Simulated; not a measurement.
# C2H6FNO: reading failed and doubtful runs

3 inputs were typed for C2H6FNO. Each is run as it stands; the log then has to tell whether the result can be used.

Method: the settings change from run to run; program: unnamed code, Gaussian basis.

### Step 1. The geometry

An earlier PBE0-D4 in a triple-zeta def2 set relaxation fixed the geometry.

11 atoms, charge 0, spin multiplicity 1.

Atoms are counted from 1 here; the program's logs count them from 0.

Bond lengths: N1–C2 1.400 Å, N1–H6 1.009 Å, N1–H7 1.012 Å, C2–F3 1.427 Å, C2–C4 1.513 Å, C2–H8 1.093 Å, C4–O5 1.408 Å, C4–H9 1.091 Å, C4–H10 1.096 Å, O5–H11 0.962 Å. Angles: C2–N1–H6 113.2°, C2–N1–H7 111.6°, H6–N1–H7 110.9°, N1–C2–F3 112.2°, N1–C2–C4 111.6°, N1–C2–H8 110.7°, F3–C2–C4 105.7°, F3–C2–H8 104.8°, C4–C2–H8 111.5°, C2–C4–O5 111.2°, C2–C4–H9 109.2°, C2–C4–H10 108.9°, O5–C4–H9 107.1°, O5–C4–H10 111.6°, H9–C4–H10 108.7°, C4–O5–H11 107.2°.

### Step 2. Try 1

Contents of in.yaml:

```yaml
crystal:
  periodic: [false, false, false]
  atoms:
    - {symbol: N, position_ang: [-0.313610, 1.140089, 0.878664]}
    - {symbol: C, position_ang: [-0.555052, -0.155233, 0.406686]}
    - {symbol: F, position_ang: [0.082840, -1.148951, 1.207377]}
    - {symbol: C, position_ang: [-0.014476, -0.348744, -0.993266]}
    - {symbol: O, position_ang: [1.368306, -0.088176, -1.045549]}
    - {symbol: H, position_ang: [-0.585629, 1.268523, 1.841949]}
    - {symbol: H, position_ang: [0.649907, 1.413795, 0.736899]}
    - {symbol: H, position_ang: [-1.620585, -0.394221, 0.460792]}
    - {symbol: H, position_ang: [-0.500551, 0.358157, -1.667468]}
    - {symbol: H, position_ang: [-0.246538, -1.367111, -1.325897]}
    - {symbol: H, position_ang: [1.800889, -0.735128, -0.479487]}
basis:
  gaussian: {orbitals: cc-pVDZ}
total_charge: 5
magnetization: {spin_polarized: true, initial_magnetization: 1}
hamiltonian: {xc: {name: PBE-QIDH}}
```

Command:

```sh
> dft run in.yaml --threads 4 --pin off --events-out ev --progress --plain --max-ram 10444MiB
```

The log of the run:

```text
Functional definition: PBE-QIDH
  name "PBE-QIDH"
  cite "Brémond, Sancho-García, Pérez-Jiménez & Adamo, J. Chem. Phys. 141, 031101 (2014) doi:10.1063/1.4890314"
  cite "Perdew, Burke & Ernzerhof, Phys. Rev. Lett. 77, 3865 (1996) doi:10.1103/PhysRevLett.77.3865"
  parameter a = 3^(-1/3)
  parameter c = 1/3
  exchange = (1 - a)*pbe_x + a*exact_x
  correlation = (1 - c)*pbe_c + c*(mp2_os + mp2_ss)
912 factors; integrals over basis functions are off by at most 1.2e-3 eV
mean field evaluation 1: about -8249.0991 eV, gradient 8.4e1 eV
mean field evaluation 2: about -8249.3724 eV, gradient 8.3e1 eV
mean field evaluation 4: about -8258.9370 eV, gradient 6.6e1 eV
mean field evaluation 8: about -8278.8652 eV, gradient 4.5e0 eV
mean field evaluation 16: about -8281.0146 eV, gradient 4.8e0 eV
mean field evaluation 32: about -8275.8853 eV, gradient 2.4e1 eV
mean field evaluation 64: about -8277.6711 eV, gradient 9.9e0 eV
mean field evaluation 96: about -8281.0445 eV, gradient 4.6e0 eV
mean field evaluation 128: about -8281.3618 eV, gradient 6.7e-2 eV
mean field -8281.50565575 eV, -304.3397194428 hartree, gradient 2.3e-6 eV, S^2 1.792383; 10 other end points of the search recorded, 0 dependent functions left out
5 core orbitals not correlated: weight in the atoms' cores, before any rotation towards them, 1.000 or more for the frozen orbitals, at most 0.000 for the correlated occupied ones
reference -8281.50566426 eV, -304.3397197555 hartree; 14, 13 occupied and 81, 82 virtual orbitals, 912 factors
second order -20.52959368 eV of doubles, -0.00000000 eV of singles
Total energy: -8288.34886216 eV, -304.5912026396 hartree
```

It took 16 s on 4 threads of Arm Neoverse V1, shared host; peak memory 0.26 GiB.

**Diagnosis.** It ended without an error, which proves nothing about the input. The charge is far from anything that the molecule holds. It asks for charge +5; the species has 0. Its energy belongs to another ion. To mend it, type the charge that the molecule really has.

### Step 3. Try 2

Contents of in.yaml:

```yaml
crystal:
  periodic: [false, false, false]
  atoms:
    - {symbol: N, position_ang: [-0.313610, 1.140089, 0.878664]}
    - {symbol: C, position_ang: [-0.555052, -0.155233, 0.406686]}
    - {symbol: F, position_ang: [0.082840, -1.148951, 1.207377]}
    - {symbol: C, position_ang: [-0.014476, -0.348744, -0.993266]}
    - {symbol: O, position_ang: [1.368306, -0.088176, -1.045549]}
    - {symbol: H, position_ang: [-0.585629, 1.268523, 1.841949]}
    - {symbol: H, position_ang: [0.649907, 1.413795, 0.736899]}
    - {symbol: H, position_ang: [-1.620585, -0.394221, 0.460792]}
    - {symbol: H, position_ang: [-0.500551, 0.358157, -1.667468]}
    - {symbol: H, position_ang: [-0.246538, -1.367111, -1.325897]}
    - {symbol: H, position_ang: [1.800889, -0.735128, -0.479487]}
basis:
  gaussian: {orbitals: aug-cc-pVTZ}
total_charge: -1
magnetization: {spin_polarized: true, initial_magnetization: 2}
hamiltonian: {xc: {name: PBE-QIDH}}
scf: {lower_state_search: full}
output: {forces: true}
```

Same command.

The log of the run:

```text
Error: a molecule whose nuclei and cores have a total charge of 42 cannot have a net charge of -1 together with 2 unpaired electrons
```

It took 0.05 s on 4 threads of Arm Neoverse V1, shared host.

**Diagnosis.** The program refused the input. The number of unpaired electrons doesn't fit the electron count. To mend it, make charge and initial_magnetization agree: an even electron count takes an even number of unpaired electrons.

### Step 4. Try 3

Contents of in.yaml:

```yaml
crystal:
  periodic: [false, false, false]
  atoms:
    - {symbol: N, position_ang: [-0.313610, 1.140089, 0.878664]}
    - {symbol: C, position_ang: [-0.555052, -0.155233, 0.406686]}
    - {symbol: F, position_ang: [0.082840, -1.148951, 1.207377]}
    - {symbol: C, position_ang: [-0.014476, -0.348744, -0.993266]}
    - {symbol: O, position_ang: [1.368306, -0.088176, -1.045549]}
    - {symbol: H, position_ang: [-0.585629, 1.268523, 1.841949]}
    - {symbol: H, position_ang: [0.649907, 1.413795, 0.736899]}
    - {symbol: H, position_ang: [-1.620585, -0.394221, 0.460792]}
    - {symbol: H, position_ang: [-0.500551, 0.358157, -1.667468]}
    - {symbol: H, position_ang: [-0.246538, -1.367111, -1.325897]}
    - {symbol: H, position_ang: [1.800889, -0.735128, -0.479487]}
basis:
  gaussian: {orbitals: def2-TZVPD}
hamiltonian: {xc: {name: HF}}
correlation: {active_space: {window: {electrons: 3, orbitals: 2}}}
accuracy: high
scf: {lower_state_search: off}
```

Launched as before.

The log of the run:

```text
Functional definition: HF
  name "HF"
  cite "Fock, Z. Phys. 61, 126 (1930) doi:10.1007/BF01340294"
  parent pbe
  exchange = exact_x
  correlation = 0
these checks for a lower state are left out or cut short: stability, starts, cluster_reference, orbital_swaps, neighbouring_geometries, increment
4093 factors; integrals over basis functions are off by at most 3.8e-9 eV
mean field evaluation 1: about -8380.0053 eV, gradient 4.4e1 eV
mean field evaluation 2: about -8380.1018 eV, gradient 4.4e1 eV
mean field evaluation 4: about -8383.9799 eV, gradient 4.2e0 eV
mean field evaluation 8: about -8384.0366 eV, gradient 3.0e-1 eV
mean field evaluation 16: about -8384.0369 eV, gradient 1.2e-8 eV
mean field -8384.03692843 eV, -308.1076742154 hartree, gradient 1.1e-8 eV, S^2 0.000000; 0 other end points of the search recorded, 0 dependent functions left out
reference -8384.03692843 eV, -308.1076742154 hartree; 21, 21 occupied and 224, 224 virtual orbitals, 4093 factors
Error: 3 electrons in 2 orbitals form no window around the highest filled level of the reference
```

It took 10 s on 4 threads of Arm Neoverse V1, shared host; peak memory 1.6 GiB.

**Diagnosis.** It ended in an error. The active space doesn't fit the electrons. Fix: choose a window whose electrons and orbitals fit the reference.

### Step 5. How the tries ended

```tsv
try	level	ended	cause	time
1	PBE-QIDH/cc-pVDZ	converged	the charge is far from anything that the molecule holds	16 s
2	PBE-QIDH/aug-cc-pVTZ	refused	the number of unpaired electrons doesn't fit the electron count	0.05 s
3	HF/def2-TZVPD	stopped by an error	the active space doesn't fit the electrons	10 s
```

In words: 1 converged, 1 refused, 1 stopped by an error. A refusal costs next to no computing time. The dangerous case is the input that converges on a wrong geometry, charge, spin, basis or grid: often only a look at the input shows it.
